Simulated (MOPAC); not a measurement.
A run for MOPAC: PM7 on C2H4 (SMILES C=C).

```
PM7 1SCF PRECISE CHARGE=0 THREADS=1
C2H4

C     -0.64136500 1    -0.46970023 1     0.31486281 1
C      0.20909778 1     0.54510305 1     0.24642289 1
H     -0.35363594 1    -1.42338994 1     0.74033070 1
H     -1.65579124 1    -0.38897974 1    -0.05692089 1
H     -0.07439980 1     1.49796306 1    -0.18426060 1
H      1.22466678 1     0.46001702 1     0.61344556 1
```

It printed:

```
*******************************************************************************
 **                                                                           **
 **                              MOPAC v23.2.5                                **
 **                                                                           **
 *******************************************************************************
 ** MOPAC's Digital Object Identifier: https://doi.org/10.5281/zenodo.6511958 **
 **                                                                           **
 ** Please cite the open-source release paper for use of this MOPAC version:  **
 ** J. E. Moussa and J. J. P. Stewart (2026)                                  **
 ** MOPAC: An open-source semiempirical molecular orbital program             **
 ** J. Open Source Softw., 11(119), 8025, https://doi.org/10.21105/joss.08025 **
 *******************************************************************************

                              PM7 CALCULATION RESULTS

 *******************************************************************************
 *  PM7        - The PM7 Hamiltonian to be used
 *
 *
 *
 *                 CHARGE ON SYSTEM = 0
 *
 *
 *
 *  PRECISE    - TIGHTER CRITERIA TO BE USED
 *  1SCF       - DO 1 SCF AND THEN STOP
 *  THREADS=1  - MULTI-THREADING NOT USED
 *  T=         - A TIME OF 172800.0 SECONDS REQUESTED
 *  DUMP=N     - RESTART FILE WRITTEN EVERY 7200.0 SECONDS REQUESTED
 *******************************************************************************
PM7 1SCF PRECISE CHARGE=0 THREADS=1
 C2H4

   ATOM   CHEMICAL          X               Y               Z
  NUMBER   SYMBOL      (ANGSTROMS)     (ANGSTROMS)     (ANGSTROMS)

     1       C         -0.64136500  *  -0.46970023  *   0.31486281  *
     2       C          0.20909778  *   0.54510305  *   0.24642289  *
     3       H         -0.35363594  *  -1.42338994  *   0.74033070  *
     4       H         -1.65579124  *  -0.38897974  *  -0.05692089  *
     5       H         -0.07439980  *   1.49796306  *  -0.18426060  *
     6       H          1.22466678  *   0.46001702  *   0.61344556  *



          CARTESIAN COORDINATES

    NO.       ATOM           X           Y           Z

     1         C         -0.6414     -0.4697      0.3149
     2         C          0.2091      0.5451      0.2464
     3         H         -0.3536     -1.4234      0.7403
     4         H         -1.6558     -0.3890     -0.0569
     5         H         -0.0744      1.4980     -0.1843
     6         H          1.2247      0.4600      0.6134

 General Reference for PM7:
 "Optimization of Parameters for Semiempirical Methods VI: More Modifications to the
 NDDO Approximations and Re-optimization of Parameters", J. J. P. Stewart, J. Mol. Mod., 1:32, 19 (2013)
 https://link.springer.com/article/10.1007/s00894-012-1667-x

           Empirical Formula: C2 H4  =     6 atoms



      MOLECULAR POINT GROUP   :   D2h


      RHF CALCULATION, NO. OF DOUBLY OCCUPIED LEVELS = 6


 -------------------------------------------------------------------------------
 PM7 1SCF PRECISE CHARGE=0 THREADS=1
 C2H4



     1SCF WAS SPECIFIED, SO BFGS WAS NOT USED
     SCF FIELD WAS ACHIEVED


                              PM7 CALCULATION
                                                       MOPAC v23.2.5 Linux




          FINAL HEAT OF FORMATION =         14.38909 KCAL/MOL =      60.20397 KJ/MOL


          COSMO AREA              =         71.30 SQUARE ANGSTROMS
          COSMO VOLUME            =         53.06 CUBIC ANGSTROMS

          IONIZATION POTENTIAL    =         10.777111 EV
          HOMO LUMO ENERGIES (EV) =        -10.777  1.026
          NO. OF FILLED LEVELS    =          6
          MOLECULAR WEIGHT        =         28.0536         POINT GROUP:  D2h

          MOLECULAR DIMENSIONS (Angstroms)

            Atom       Atom       Distance
            H     6    H     4     3.07689
            H     5    H     3     2.95247
            H     3    C     1     0.00313


          SCF CALCULATIONS        =          1





   ATOM   CHEMICAL          X               Y               Z
  NUMBER   SYMBOL      (ANGSTROMS)     (ANGSTROMS)     (ANGSTROMS)

     1       C         -0.64136500  *  -0.46970023  *   0.31486281  *
     2       C          0.20909778  *   0.54510305  *   0.24642289  *
     3       H         -0.35363594  *  -1.42338994  *   0.74033070  *
     4       H         -1.65579124  *  -0.38897974  *  -0.05692089  *
     5       H         -0.07439980  *   1.49796306  *  -0.18426060  *
     6       H          1.22466678  *   0.46001702  *   0.61344556  *

                             CARTESIAN COORDINATES

   1    C       -0.641365000    -0.469700230     0.314862810
   2    C        0.209097780     0.545103050     0.246422890
   3    H       -0.353635940    -1.423389940     0.740330700
   4    H       -1.655791240    -0.388979740    -0.056920890
   5    H       -0.074399800     1.497963060    -0.184260600
   6    H        1.224666780     0.460017020     0.613445560


           Empirical Formula: C2 H4  =     6 atoms



      MOLECULAR POINT GROUP   :   D2h


                  EIGENVALUES
 -26.94176 -20.07416 -16.34035 -14.31004 -12.13088 -10.77711   1.02633   5.45610
   5.62301   6.38437   6.47332   6.48117


              NET ATOMIC CHARGES AND DIPOLE CONTRIBUTIONS

  ATOM NO.   TYPE          CHARGE      No. of ELECS.   s-Pop       p-Pop
    1          C          -0.283384        4.2834     1.09837     3.18502
    2          C          -0.283383        4.2834     1.09837     3.18502
    3          H           0.141630        0.8584     0.85837
    4          H           0.141754        0.8582     0.85825
    5          H           0.141753        0.8582     0.85825
    6          H           0.141630        0.8584     0.85837
 DIPOLE           X         Y         Z       TOTAL
 POINT-CHG.     0.003    -0.003    -0.007     0.008
 HYBRID         0.001    -0.001    -0.002     0.002
 SUM            0.004    -0.004    -0.009     0.011


          ATOMIC ORBITAL ELECTRON POPULATIONS

     Atom    s        px        py        pz
    1  C   1.09837   1.08799   1.07123   1.02579
    2  C   1.09837   1.08782   1.07145   1.02575
    3  H   0.85837
    4  H   0.85825
    5  H   0.85825
    6  H   0.85837

 **********************
 *                    *
 * JOB ENDED NORMALLY *
 *                    *
 **********************




 == MOPAC DONE ==
```

The run finished.

Cost: around 0.020 core-seconds (rough).
